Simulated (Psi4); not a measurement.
# NH (imidogen): USCAN/6-311+G(d,p) (ints tolerance 1e-08, sweep point 4)

We compute energy and one-electron properties of NH (imidogen). 

The results are computed with Psi4 1.11.

4 further runs of the same task are left out: 4 set aside as unsound or not needed.

**Experimental background.**

Q: What is the bond length?
A: The isotope-independent Born–Oppenheimer equilibrium distance is 103.606721 ± 0.000013 pm, derived from a Dunham analysis of rotational and ro-vibrational data for NH, ¹⁵NH, ND and ¹⁵ND [1].

Q: What are the rotational constants of ¹⁵ND?
A: Millimetre and submillimetre-wave spectroscopy of a discharge in ¹⁵N₂, D₂ and argon, in a cell cooled by liquid nitrogen, gives B₀ = 261083.4809 ± 0.0096 MHz and B₁ = 253597.797 ± 0.024 MHz, with 1σ statistical errors [1]. Zero-point motion places B₀ about 1.4 % below the equilibrium constant, as half the step from B₀ to B₁ shows.

Q: How large is the spin-spin splitting?
A: For ¹⁵ND in v = 0, the same spectra give the electron spin-spin parameter λ₀ = 27544.852 ± 0.022 MHz [1]; the zero-field splitting D is 2λ.

Q: What are the hyperfine constants?
A: In v = 0 of ¹⁵ND, the Fermi contact constants b_F are −26.519 ± 0.020 MHz for ¹⁵N and −10.062 ± 0.021 MHz for D, and the dipolar constants c are 95.154 ± 0.056 MHz and 14.236 ± 0.078 MHz [1]. The deuterium quadrupole coupling eQq is 0.271 ± 0.093 MHz [1], so its 1σ error is about a third of the value.

Q: Where does NH emit?
A: A peak at 336.0 nm in the optical emission of an Ar/H₂/N₂ hollow cathode discharge is attributed, with reference to earlier work, to the A ³Π–X ³Σ⁻ band [2]. It is the position of an emission band, not a vertical excitation energy.

Sources

[1] "The rotational spectrum of $^{15}$ND. Isotopic-independent Dunham-type analysis of the imidogen radical" (2018, arXiv:1811.02370)
[2] "Generation of Ammonia in a Pulsed Hollow Cathode Discharge Operated in an Ar/H2/N2 Gas Mixture Detected by Fourier Transform Infrared" (2024, doi:10.1021/acssuschemeng.4c08054)

The runs below aren't set against these values.

**1. The structure to begin with**

The species is NH (2 atoms), meant as a triplet with charge 0. As SMILES, `[NH]`. The bond length is the measured one.

Bond lengths: N1–H2 1.036 Å.

**2. Energy and one-electron properties at USCAN/6-311+G(d,p) (ints tolerance 1e-08, sweep point 4)**

File input.in:

```
memory 1600 MB

molecule system {
  0 3
  N      0.000000     0.000000     0.000000
  H      0.000000     0.000000     1.036210
  units angstrom
  symmetry c1
}

set basis 6-311+G**
set reference uks
set puream true
set scf_type direct
set dft_radial_points 99
set dft_spherical_points 590
set ints_tolerance 1e-08
set maxiter 100

e_tot, wfn = energy("scan", return_wfn=True)
oeprop(wfn, "DIPOLE", "QUADRUPOLE", "MULLIKEN_CHARGES", "LOWDIN_CHARGES")
```

The run is started by

```bash
psi4 -i input.in -o input.out -n 1
```

input.out:

```text
[...]
  Running in c1 symmetry.
[...]
  Nuclear repulsion =    3.574797072687969
[...]
  Multiplicity = 3
[...]
  Nalpha       = 5
  Nbeta        = 3
[...]
    Number of basis functions: 28
[...]
   @DF-UKS iter   1:   -55.17191981929506   -4.34394e-01   1.09747e-02 DIIS/ADIIS
[...]
   @UKS iter  10:   -55.21693725848204   -5.40453e-10   1.87401e-07 DIIS
[...]
   @S^2 Observed:                2.008140834E+00
[...]
    Orbital Energies [Eh]
    ---------------------
    Alpha Occupied:
       1A    -14.241384     2A     -0.821905     3A     -0.374887
       4A     -0.312291     5A     -0.312291
    Alpha Virtual:
       6A      0.040480     7A      0.130509     8A      0.130509
       9A      0.132106    10A      0.162806    11A      0.528780
      12A      0.729985    13A      0.742355    14A      0.742355
      15A      0.903486    16A      1.249934    17A      1.249934
      18A      1.868696    19A      1.868700    20A      1.897218
      21A      2.317160    22A      2.317160    23A      2.566581
      24A      2.971757    25A      3.740301    26A      3.740301
[...]
  @UKS Final Energy:   -55.21693725848204
   => Energetics <=
    Nuclear Repulsion Energy =              3.5747970726879688
    One-Electron Energy =                 -81.6432137872056387
    Two-Electron Energy =                  30.0208395686481033
    DFT Exchange-Correlation Energy =      -7.1693601126124706
    Empirical Dispersion Energy =           0.0000000000000000
    VV10 Nonlocal Energy =                  0.0000000000000000
    Total Energy =                        -55.2169372584820408
[...]
 Multipole Moments:
 ------------------------------------------------------------------------------------
     Multipole            Electronic (a.u.)      Nuclear  (a.u.)        Total (a.u.)
 ------------------------------------------------------------------------------------
 L = 1.  Multiply by 2.5417464519 to convert [e a0] to [Debye]
 Dipole X            :         -0.0000000            0.0000000           -0.0000000
 Dipole Y            :          0.0000000            0.0000000            0.0000000
 Dipole Z            :         -0.2418218            0.9063969            0.6645751
 Magnitude           :                                                    0.6645751
 L = 2.  Multiply by 1.3450342976 to convert [e a0^2] to [Debye ang]
 Quadrupole XX       :         -4.7257279            0.0000000           -4.7257279
 Quadrupole XY       :          0.0000000            0.0000000            0.0000000
[...]
  Mulliken Charges: (a.u.)
   Center  Symbol    Alpha    Beta     Spin     Total
       1     N     4.62605  2.55154  2.07451 -0.17758
       2     H     0.37395  0.44846 -0.07451  0.17758
   Total alpha =  5.00000, Total beta =  3.00000, Total charge = -0.00000
  Lowdin Charges: (a.u.)
   Center  Symbol    Alpha    Beta     Spin     Total
       1     N     4.51674  2.51729  1.99945 -0.03402
       2     H     0.48326  0.48271  0.00055  0.03402
  Total alpha =  5.00000, Total beta =  3.00000, Total charge = -0.00000
[...]
```

It took 4.8 s on 1 thread of Intel Xeon 6975P-C (Granite Rapids), shared host; peak memory 0.44 GiB.

Atomic charges (e):

| atom | Löwdin | Mulliken |
| --- | --- | --- |
| N1 | -0.034 | -0.178 |
| H2 | +0.034 | +0.178 |

**3. Results**

At USCAN/6-311+G** (ints tolerance 1e-08, sweep point 4):

| quantity | value |
| --- | --- |
| total energy | -55.21694 Eh |
| dipole moment | 1.69 D |
| HOMO energy (highest over α and β) | -8.50 eV |
| LUMO energy (lowest over α and β) | -3.52 eV |
| ⟨S²⟩ | 2.008 |
